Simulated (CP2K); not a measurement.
# SiS (SMILES [Si-]#[S+]) at r2SCAN/cc-pVTZ

What is the vertical ionisation energy of SiS at r2SCAN/cc-pVTZ? 

The calculation is run with CP2K 2026.2.

6 further runs of the same task are left out: 6 that didn't finish.

**The experiment to reproduce.**

From NIST CCCBDB, for the gas: dipole moment 1.73 D.

How close the calculation comes is told below.

**1. The molecule**

SiS: 2 atoms, total charge 0, spin state singlet. As SMILES, `[Si-]#[S+]`. Geometry: the measured bond length.

Bond lengths: Si1–S2 1.929 Å.

**2. A single-point energy at r2SCAN/cc-pVTZ**

File molecule.xyz:

```xyz
2

Si     0.000000     0.000000     0.000000
S      0.000000     0.000000     1.929321
```

File run.inp:

```
&GLOBAL
    PROJECT_NAME run
    RUN_TYPE ENERGY
    PRINT_LEVEL MEDIUM
&END GLOBAL

&FORCE_EVAL
    METHOD QS
    &DFT
        BASIS_SET_FILE_NAME ./cc_pvtz.basis
        POTENTIAL_FILE_NAME POTENTIAL
        &QS
            METHOD GAPW
            EPS_DEFAULT 1.0E-10
        &END QS
        &MGRID
            CUTOFF 280
            REL_CUTOFF 50
            NGRIDS 4
        &END MGRID
        &POISSON
            PERIODIC NONE
            POISSON_SOLVER MULTIPOLE
        &END POISSON
        &SCF
            SCF_GUESS ATOMIC
            EPS_SCF 1.0E-07
            MAX_SCF 150
            ADDED_MOS 5
            &DIAGONALIZATION
                ALGORITHM STANDARD
            &END DIAGONALIZATION
            &MIXING
                METHOD PULAY_MIXING
                ALPHA 0.3
                NBUFFER 8
            &END MIXING
        &END SCF
        &XC
            &XC_FUNCTIONAL
                &MGGA_X_R2SCAN
                &END MGGA_X_R2SCAN
                &MGGA_C_R2SCAN
                &END MGGA_C_R2SCAN
            &END XC_FUNCTIONAL
        &END XC
        &PRINT
            &MOMENTS
                PERIODIC F
                REFERENCE COM
                MAX_MOMENT 1
            &END MOMENTS
            &MO ON
                ENERGIES T
                OCCUPATION_NUMBERS T
                NDIGITS 6
                &EACH
                    QS_SCF 0
                &END EACH
                ADD_LAST NUMERIC
            &END MO
            &LOWDIN ON
            &END LOWDIN
            &HIRSHFELD OFF
            &END HIRSHFELD
        &END PRINT
    &END DFT
    &SUBSYS
        &CELL
            ABC 7 7 8.9
            PERIODIC NONE
        &END CELL
        &TOPOLOGY
            COORD_FILE_NAME molecule.xyz
            COORD_FILE_FORMAT XYZ
            &CENTER_COORDINATES
            &END CENTER_COORDINATES
        &END TOPOLOGY
        &KIND Si
            BASIS_SET cc-pVTZ
            POTENTIAL ALL
            LEBEDEV_GRID 194
            RADIAL_GRID 100
        &END KIND
        &KIND S
            BASIS_SET cc-pVTZ
            POTENTIAL ALL
            LEBEDEV_GRID 194
            RADIAL_GRID 100
        &END KIND
    &END SUBSYS
&END FORCE_EVAL
```

Started as:

```bash
OMP_NUM_THREADS=1 cp2k.psmp -i run.inp > run.out 2>&1
```

The log of the run:

```text
CP2K| version string:                                       CP2K version 2026.2
[...]
 GLOBAL| Method name                                                        CP2K
[...]
 GLOBAL| Run type                                                         ENERGY
[...]
 DFT| Spin restricted Kohn-Sham (RKS) calculation                            RKS
 DFT| Multiplicity                                                             1
[...]
 DFT| Charge                                                                   0
[...]
 FUNCTIONAL| MGGA_X_R2SCAN:
[...]
 FUNCTIONAL| MGGA_C_R2SCAN:
[...]
 QS| Method:                                                                GAPW
[...]
 QS| Density cutoff [a.u.]:                                                140.0
[...]
 QS| Relative density cutoff [a.u.]:                                        25.0
[...]
                             - Atoms:                                          2
[...]
                             - Spherical basis functions:                     68
[...]
 Number of electrons:                                                         30
[...]
     1 NoMix/Diag. 0.30E+00    0.8     0.91925243      -687.7787676146 -6.88E+02
[...]
    31 Pulay/Diag. 0.30E+00    0.9     0.00000009      -687.6650923016 -2.31E-07
  *** SCF run converged in    31 steps ***
[...]
  Overlap energy of the core charge distribution:               0.00000012594340
  Self energy of the core charge distribution:               -297.60389937356763
  Core Hamiltonian energy:                                   -390.37951803408600
  Hartree energy:                                              45.00805088115107
  Exchange-correlation energy:                                 -7.44160648424899
[...]
                     Mulliken Population Analysis
 #  Atom  Element  Kind  Atomic population                           Net charge
       1     Si       1         13.808231                              0.191769
       2     S        2         16.191769                             -0.191769
 # Total charge                             30.000000                 -0.000000
[...]
  Dipole moment [Debye]
    X= -0.1084253E-08 Y= -0.1084267E-08 Z= -0.1524962E+01  Total=      1.5249616
 ENERGY| Total FORCE_EVAL ( QS ) energy [hartree]           -687.665092301635809
[...]
```

Run time: 27 s. Hardware: 1 thread of Arm Neoverse V2, shared host; peak memory 0.5 GiB.

**3. The doublet cation, same level**

File mol.inp:

```
&GLOBAL
  PROJECT_NAME mol
  RUN_TYPE ENERGY
  PRINT_LEVEL MEDIUM
&END GLOBAL

&FORCE_EVAL
  METHOD QUICKSTEP
  &DFT
    BASIS_SET_FILE_NAME ./cc_pvtz.basis
    POTENTIAL_FILE_NAME POTENTIAL
    CHARGE 1
    MULTIPLICITY 2
    UKS T
    &QS
      METHOD GAPW
      EPS_DEFAULT 1.0E-10
    &END QS
    &MGRID
      CUTOFF 280
      REL_CUTOFF 50
      NGRIDS 4
    &END MGRID
    &POISSON
      PERIODIC NONE
      POISSON_SOLVER MULTIPOLE
    &END POISSON
    &SCF
      SCF_GUESS ATOMIC
      EPS_SCF 1.0E-06
      MAX_SCF 30
      &OT ON
        MINIMIZER DIIS
        PRECONDITIONER FULL_ALL
      &END OT
      &OUTER_SCF
        EPS_SCF 1.0E-06
        MAX_SCF 8
      &END OUTER_SCF
    &END SCF
    &XC
      &XC_FUNCTIONAL
        &MGGA_X_R2SCAN
        &END MGGA_X_R2SCAN
        &MGGA_C_R2SCAN
        &END MGGA_C_R2SCAN
      &END XC_FUNCTIONAL
    &END XC
    &PRINT
      &MOMENTS
        PERIODIC F
        REFERENCE COM
        MAX_MOMENT 1
      &END MOMENTS
      &MO_CUBES
        NLUMO 5
        NHOMO -1
        WRITE_CUBE F
      &END MO_CUBES
      &LOWDIN ON
      &END LOWDIN
      &HIRSHFELD OFF
      &END HIRSHFELD
    &END PRINT
  &END DFT
  &SUBSYS
    &CELL
      ABC [angstrom] 7 7 8.9
      PERIODIC NONE
    &END CELL
    &COORD
      UNIT bohr
      Si     0.0000000     0.0000000     0.0000000
      S      0.0000000     0.0000000     3.6458883
    &END COORD
    &TOPOLOGY
      &CENTER_COORDINATES
      &END CENTER_COORDINATES
    &END TOPOLOGY
    &KIND Si
      BASIS_SET cc-pVTZ
      POTENTIAL ALL
      LEBEDEV_GRID 194
      RADIAL_GRID 100
    &END KIND
    &KIND S
      BASIS_SET cc-pVTZ
      POTENTIAL ALL
      LEBEDEV_GRID 194
      RADIAL_GRID 100
    &END KIND
  &END SUBSYS
&END FORCE_EVAL
```

Started as:

```bash
OMP_NUM_THREADS=1 cp2k.psmp -i mol.inp -o mol.out
```

The log of the run:

```text
CP2K| version string:                                       CP2K version 2026.2
[...]
 GLOBAL| Method name                                                        CP2K
[...]
 GLOBAL| Run type                                                         ENERGY
[...]
 DFT| Spin unrestricted (spin-polarized) Kohn-Sham calculation               UKS
 DFT| Multiplicity                                                             2
[...]
 DFT| Charge                                                                   1
[...]
 FUNCTIONAL| MGGA_X_R2SCAN:
[...]
 FUNCTIONAL| MGGA_C_R2SCAN:
[...]
 QS| Method:                                                                GAPW
[...]
 QS| Density cutoff [a.u.]:                                                140.0
[...]
 QS| Relative density cutoff [a.u.]:                                        25.0
[...]
                             - Atoms:                                          2
[...]
                             - Spherical basis functions:                     68
[...]
 Number of electrons:                                                         15
[...]
     1 OT DIIS     0.15E+00    1.5     0.29579041      -648.2278597923 -6.48E+02
[...]
    29 OT DIIS     0.15E+00    1.7     0.00000068      -687.2877756738 -1.23E-09
  *** SCF run converged in    29 steps ***
[...]
  Overlap energy of the core charge distribution:               0.00000012594342
  Self energy of the core charge distribution:               -297.60389937356763
  Core Hamiltonian energy:                                   -390.64244538689576
  Hartree energy:                                              45.43115468311987
  Exchange-correlation energy:                                 -7.16237989834945
[...]
                     Mulliken Population Analysis
 #  Atom  Element  Kind  Atomic population (alpha,beta) Net charge  Spin moment
       1     Si       1         6.934918     6.304970     0.760111     0.629948
       2     S        2         8.065082     7.695030     0.239889     0.370052
 # Total charge and spin       15.000000    14.000000     1.000000     1.000000
[...]
  Dipole moment [Debye]
    X= -0.1994217E-03 Y=  0.1381314E-03 Z= -0.3575217E+01  Total=      3.5752166
[...]
 WARNING : did not converge in ot_eigensolver
 number of iterations          299  exceeded maximum
 current gradient / target gradient   1.9837638513845390E-005  /    1.0000000000000001E-005
[...]
 WARNING : did not converge in ot_eigensolver
 number of iterations          299  exceeded maximum
 current gradient / target gradient   6.4617111298095585E-005  /    1.0000000000000001E-005
[...]
 HOMO - LUMO gap [eV] :    0.963665
 ENERGY| Total FORCE_EVAL ( QS ) energy [hartree]           -687.287775673788815
[...]
```

Run time: 1.7 min. Hardware: 1 thread of Arm Neoverse V2, shared host; peak memory 0.45 GiB.

**4. Outcome**

Level: r2SCAN/cc-pVTZ.

```
                                          quantity          value
                         singlet SiS: total energy  -687.66509 Eh
                        singlet SiS: dipole moment         1.52 D
                          singlet SiS: HOMO energy       -7.01 eV
                          singlet SiS: LUMO energy       -2.86 eV
                        singlet SiS: HOMO–LUMO gap        4.14 eV
                      doublet cation: total energy  -687.28778 Eh
doublet cation: HOMO energy (highest over α and β)      -14.32 eV
 doublet cation: LUMO energy (lowest over α and β)      -13.35 eV
                              doublet cation: ⟨S²⟩          0.761
vertical ionisation energy (to the doublet cation)      10.267 eV
```

In words: Removing an electron at fixed nuclei costs 10.27 eV (991 kJ/mol). −ε(HOMO) before ionisation, 7.01 eV, is 3.26 eV below this ionisation energy. At r2SCAN/cc-pVTZ: The measured dipole moment is 1.73 D (NIST CCCBDB); the computed value is 0.21 D (12 %) too low.
